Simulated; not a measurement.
## Property card for Cd

Cd:
```
Cd
1.0
    2.92096     0.00000     0.00000
   -1.46048     2.52962     0.00000
    0.00000     0.00000     5.38916
Cd
2
Cartesian
  0.00000   1.68642   4.04187
  1.46048   0.84321   1.34729
```

Space group P6_3/mmc (No. 194), hcp (Mg type); conventional cell a = b = 2.921 Å, c = 5.389 Å, α = β = 90.00°, γ = 120.00°.

Method: LDA (plane waves, PAW). Structure relaxed to zero pressure with the same functional. Other levels are named where they apply.

**Cell and energy**

Volume per atom: 19.91 Å³
Density: 9.38 g/cm³

**Electronic structure**

Electronic character: metallic (no gap)
Density of states at the Fermi level: 0.21 states/eV per atom (mean over ±0.08 eV)

**Mechanics**

Bulk modulus (Birch–Murnaghan fit): 67.0 GPa
Pressure derivative B′: 6.8
Elastic constants (relaxed ions, GPa): C11 = 135, C12 = 59.1, C13 = 52.0, C33 = 68.0, C44 = 20.7
Mechanical stability: stable (all eigenvalues of C positive)
Hill bulk and shear moduli: 68.8 and 25.9 GPa
Young's modulus: 69.1 GPa
Poisson's ratio: 0.33
Debye temperature from the elastic constants: 205 K

Measured values beside these (the calculation is for a static lattice, so differences also hold thermal and zero-point effects unless the basis says static lattice):

| quantity | measured | LDA | basis and source |
|---|---|---|---|
| V (Å³/atom) | 21.01 | 19.91 | static lattice; 0 K; as given in K. Lejaeghere, V. Van Speybroeck, G. Van Oost et al., Critical reviews in solid state and materials sciences (2013), arXiv:1204.2733 |
| B₀ (GPa) | 53.8 | 67.0 | static lattice; 0 K; zero-point energy and finite temperature contributions removed; as given in Vázquez-Parga, Fernández-Martínez, Viñes, J. Chem. Theory Comput. (2023), doi:10.1021/acs.jctc.3c00612 |
| C11 (GPa) | 114 | 135 | temperature not stated; as given in Daniel N. Blaschke, Materials (2019), arXiv:1902.02451 |
| C12 (GPa) | 39.5 | 59.1 | temperature not stated; as given in Daniel N. Blaschke, Materials (2019), arXiv:1902.02451 |
| C13 (GPa) | 39.9 | 52.0 | temperature not stated; as given in Daniel N. Blaschke, Materials (2019), arXiv:1902.02451 |
| C33 (GPa) | 50.9 | 68.0 | temperature not stated; as given in Daniel N. Blaschke, Materials (2019), arXiv:1902.02451 |
| C44 (GPa) | 19.9 | 20.7 | temperature not stated; as given in Daniel N. Blaschke, Materials (2019), arXiv:1902.02451 |

The cell was relaxed with LDA under the symmetry of its start. As this level gives no gap, shear constants depend on the k-mesh and smearing (Fermi–Dirac, 0.1 eV here). Axis ratios of metals converge slowly with the k-mesh, so a and c are less sure than the volume. On the denser mesh and wider smearing of the elastic run this cell carries a stress of 0.4 GPa. Spin–orbit coupling is left out wherever it is not named.

Potentials: the later of the program's two PAW sets.
